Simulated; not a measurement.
# PH2+ (triplet): correlated methods under varied settings at distance P1–H2 = 4.794 Å, part 2 of 2

Gaussian basis; the settings change from run to run. Earlier steps stand in the parts before.

## (7) NEVPT4(SD)(6,6)/def2-SVP

in.yaml reads:

```yaml
crystal:
  periodic: [false, false, false]
  atoms:
    - {symbol: P, position_ang: [0.000000, -0.091686, 0.090358]}
    - {symbol: H, position_ang: [0.000000, 2.224920, -4.106757]}
    - {symbol: H, position_ang: [0.000000, 0.592579, 1.330076]}
basis:
  gaussian: {orbitals: def2-SVP}
total_charge: 1
magnetization: {spin_polarized: false, initial_magnetization: 2}
correlation: {method: fic_nevpt4_sd, electrons: outside_noble_gas, active_space: {window: {electrons: 6, orbitals: 6}}}
scf: {lower_state_search: off}
```

Run with:

```console
> dft run in.yaml --threads 1 --pin off --events-out ev --progress --plain --max-ram 2393MiB
```

What it wrote, cut to the lines that bear on the results:

```text
Functional definition: HF
  name "HF"
  cite "Fock, Z. Phys. 61, 126 (1930) doi:10.1007/BF01340294"
  parent pbe
[...]
264 factors; integrals over basis functions are off by at most 8.7e-4 eV
[...]
mean field -9287.65278436 eV, -341.3149444282 hartree, gradient 1.0e-6 eV, S^2 2.000000; 0 other end points of the search recorded, 0 dependent functions left out
reference -9287.65278436 eV, -341.3149444282 hartree; 9, 7 occupied and 19, 21 virtual orbitals, 264 factors
state -9288.67232679 eV, -341.3524119215 hartree
state -9288.67232679 eV, -341.3524119215 hartree; corrected -9290.39912780 eV, -341.4158706881 hartree
Total energy: -9290.39912780 eV, -341.4158706881 hartree
Checks for a lower state left out: stability, starts, cluster_reference, orbital_swaps, neighbouring_geometries, increment
```

It took 1.2 s on 1 thread of Arm Neoverse V2, shared host.

From the report: 200 determinants; active occupations 1.98, 1.94, 1.00, 1.00, 0.06, 0.03.

## (8) CCSD(T) on UHF/6-31++G**

in.yaml reads:

```yaml
crystal:
  periodic: [false, false, false]
  atoms:
    - {symbol: P, position_ang: [0.000000, -0.091686, 0.090358]}
    - {symbol: H, position_ang: [0.000000, 2.224920, -4.106757]}
    - {symbol: H, position_ang: [0.000000, 0.592579, 1.330076]}
basis:
  gaussian: {orbitals: "6-31++G**", fitting: {mean_field: def2-universal-jkfit}}
total_charge: 1
magnetization: {spin_polarized: true, initial_magnetization: 2}
correlation: {method: ccsd_t, electrons: outside_noble_gas}
```

The command is unchanged.

What it wrote, cut to the lines that bear on the results:

```text
Functional definition: HF
  name "HF"
  cite "Fock, Z. Phys. 61, 126 (1930) doi:10.1007/BF01340294"
  parent pbe
[...]
164 factors; integrals over basis functions are off by at most 5.0e-1 eV
[...]
mean field -9290.26319267 eV, -341.4108751640 hartree, gradient 1.9e-6 eV, S^2 2.010460; 16 other end points of the search recorded, 0 dependent functions left out
determinant -9290.26319267 eV, -341.4108751640 hartree, with singles and doubles -9292.78396543 eV, -341.5035118545 hartree
determinant -9290.26237295 eV, -341.4108450401 hartree, with singles and doubles -9292.78328176 eV, -341.5034867300 hartree
determinant -9289.30812976 eV, -341.3757772493 hartree, with singles and doubles -9291.25581725 eV, -341.4473534446 hartree
determinant -9287.95683522 eV, -341.3261180912 hartree, with singles and doubles -9290.28531133 eV, -341.4116880098 hartree
[...]
determinant -9286.85121958 eV, -341.2854874656 hartree, with singles and doubles -9290.41536153 eV, -341.4164672665 hartree
determinant -9290.26319267 eV, -341.4108751640 hartree, with singles and doubles -9292.78284444 eV, -341.5034706586 hartree
determinant -9290.26237295 eV, -341.4108450401 hartree, with singles and doubles -9292.78218727 eV, -341.5034465081 hartree
determinant -9286.85121958 eV, -341.2854874656 hartree, with singles and doubles -9292.78306570 eV, -341.5034787899 hartree
5 core orbitals not correlated: weight in the atoms' cores, before any rotation towards them, 1.000 or more for the frozen orbitals, at most 0.000 for the correlated occupied ones
reference -9290.26319267 eV, -341.4108751640 hartree; 4, 2 occupied and 26, 28 virtual orbitals, 164 factors
second order -1.86665080 eV of doubles, -0.00000000 eV of singles
cycle   1  -2.51965238 eV  change   -6.1e-7 eV  update   2.7e-6
perturbative correction -0.04296202 eV, -0.0015788251 hartree
Total energy: -9292.82580707 eV, -341.5050495061 hartree
```

It took 1.7 s on 1 thread of Arm Neoverse V2, shared host.

From the report: ⟨S²⟩ of the determinant 2.010 (pure triplet: 2.00); correlation -2.5626 eV; T1 0.012; largest double amplitude 0.07.

## (9) HF/def2-mTZVP

in.yaml reads:

```yaml
crystal:
  periodic: [false, false, false]
  atoms:
    - {symbol: P, position_ang: [0.000000, -0.091686, 0.090358]}
    - {symbol: H, position_ang: [0.000000, 2.224920, -4.106757]}
    - {symbol: H, position_ang: [0.000000, 0.592579, 1.330076]}
basis:
  gaussian: {orbitals: def2-mTZVP}
total_charge: 1
magnetization: {spin_polarized: false, initial_magnetization: 2}
hamiltonian: {xc: hf}
scf: {lower_state_search: off}
output: {orbitals: {seedname: orbitals}}
```

The command is unchanged.

What it wrote:

```text
Functional definition: HF
  name "HF"
  cite "Fock, Z. Phys. 61, 126 (1930) doi:10.1007/BF01340294"
  parent pbe
  exchange = exact_x
  correlation = 0
these checks for a lower state are left out or cut short: stability, starts, cluster_reference, orbital_swaps, neighbouring_geometries, increment
247 factors; integrals over basis functions are off by at most 7.6e-4 eV
mean field evaluation 1: about -9286.3240 eV, gradient 1.1e1 eV
mean field evaluation 2: about -9286.3270 eV, gradient 1.1e1 eV
mean field evaluation 4: about -9290.3956 eV, gradient 6.7e0 eV
mean field evaluation 8: about -9290.6120 eV, gradient 1.5e0 eV
mean field evaluation 16: about -9290.6221 eV, gradient 2.6e-5 eV
mean field -9290.62205360 eV, -341.4240630599 hartree, gradient 2.0e-6 eV, S^2 2.000000; 0 other end points of the search recorded, 0 dependent functions left out
reference -9290.62205360 eV, -341.4240630599 hartree; 9, 7 occupied and 19, 21 virtual orbitals, 247 factors
Total energy: -9290.62205360 eV, -341.4240630599 hartree
Checks for a lower state left out: stability, starts, cluster_reference, orbital_swaps, neighbouring_geometries, increment
```

It took 0.09 s on 1 thread of Arm Neoverse V2, shared host.

## (10) MRCISD+Q(relaxed)(6,5)/STO-3G

in.yaml reads:

```yaml
crystal:
  periodic: [false, false, false]
  atoms:
    - {symbol: P, position_ang: [0.000000, -0.091686, 0.090358]}
    - {symbol: H, position_ang: [0.000000, 2.224920, -4.106757]}
    - {symbol: H, position_ang: [0.000000, 0.592579, 1.330076]}
basis:
  gaussian: {orbitals: STO-3G}
total_charge: 1
magnetization: {spin_polarized: false, initial_magnetization: 2}
correlation: {method: fic_mrcisd_q_relaxed, electrons: outside_noble_gas, active_space: {window: {electrons: 6, orbitals: 5}}}
```

Launched as before.

What it wrote, cut to the lines that bear on the results:

```text
Functional definition: HF
  name "HF"
  cite "Fock, Z. Phys. 61, 126 (1930) doi:10.1007/BF01340294"
  parent pbe
[...]
111 factors; integrals over basis functions are off by at most 1.4e-5 eV
[...]
mean field -9188.07567349 eV, -337.6555530995 hartree, gradient 1.3e-6 eV, S^2 2.000000; 5 other end points of the search recorded, 0 dependent functions left out
reference -9188.07567349 eV, -337.6555530995 hartree; 9, 7 occupied and 2, 4 virtual orbitals, 111 factors
state -9188.67757824 eV, -337.6776726910 hartree
contracted CI cycle   1: correlation 0.00000000 eV, 0.0000000000 hartree, residual 2.94e0 eV
contracted CI cycle   2: correlation -0.37940182 eV, -0.0139427596 hartree, residual 5.43e-1 eV
contracted CI cycle   3: correlation -0.39111331 eV, -0.0143731489 hartree, residual 2.49e-1 eV
contracted CI cycle   4: correlation -0.39341945 eV, -0.0144578982 hartree, residual 1.28e-1 eV
[...]
contracted CI cycle   3: correlation -0.59482578 eV, -0.0218594441 hartree, residual 1.39e-1 eV
contracted CI cycle   4: correlation -0.59531454 eV, -0.0218774058 hartree, residual 6.54e-2 eV
contracted CI cycle   5: correlation -0.59544713 eV, -0.0218822783 hartree, residual 1.47e-2 eV
contracted CI cycle   6: correlation -0.59545436 eV, -0.0218825442 hartree, residual 4.24e-3 eV
contracted CI cycle   7: correlation -0.59545497 eV, -0.0218825667 hartree, residual 6.82e-4 eV
state -9188.47656703 eV, -337.6702856653 hartree; corrected -9189.08345367 eV, -337.6925883380 hartree
state -9188.47656703 eV, -337.6702856653 hartree; corrected -9189.08345367 eV, -337.6925883380 hartree
the orbitals are reached from a further start. From the first start the search ends at -9188.67757478 eV, -337.6776725637 hartree
WARN: the results are in doubt because another end's mean lies 0.201 eV lower, and its corrected mean 0.004 eV higher
Total energy: -9189.08345367 eV, -337.6925883380 hartree
In doubt: another end's mean lies 0.201 eV lower, and its corrected mean 0.004 eV higher
```

It took 0.39 s on 1 thread of Arm Neoverse V2, shared host.

From the report: 48 determinants; active occupations 2.00, 1.96, 1.00, 1.00, 0.04. Mind the lines of doubt at the end of the log.

## (11) All runs side by side

 † marks a result that the program doubts.

```
                                                  level         correlated  functions  energy (eV)    time
MRCISD+Q(relaxed)(4,6)/cc-pVDZ (mean of several states)  outside noble gas         28   -9293.1406     3 s
                                     CCSD on UHF/6-31G*            valence         23   -9292.5055  0.84 s
                                  BCCD on UHF/def2-SVPD  outside noble gas         40   -9290.5780   1.1 s
                   CISDT/6-31G* (beside a point charge)            valence         23   -9298.3204  0.54 s
                                   CCSDT on UHF/cc-pVDZ  outside noble gas         28   -9293.4728   1.3 s
                               NEVPT4(SD)(6,6)/def2-SVP  outside noble gas         28   -9290.3991   1.2 s
                               CCSD(T) on UHF/6-31++G**  outside noble gas         35   -9292.8258   1.7 s
                                          HF/def2-mTZVP                            28   -9290.6221  0.09 s
                        MRCISD+Q(relaxed)(6,5)/STO-3G †  outside noble gas         11   -9189.0835  0.39 s
```

## (12) Results

The summary covers parts 1 to 2.

| quantity | value |
| --- | --- |
| runs | 9 |
| quickest | HF/def2-mTZVP, 0.09 s |
| slowest | MRCISD+Q(relaxed)(4,6)/cc-pVDZ (mean of several states), 3 s |

Total energies in different bases, with other cores or another treatment of relativity can't be set against each other. MRCISD+Q(relaxed)(4,6)/cc-pVDZ (mean of several states) took 33 times as long as HF/def2-mTZVP; the jobs differ in more than the method.
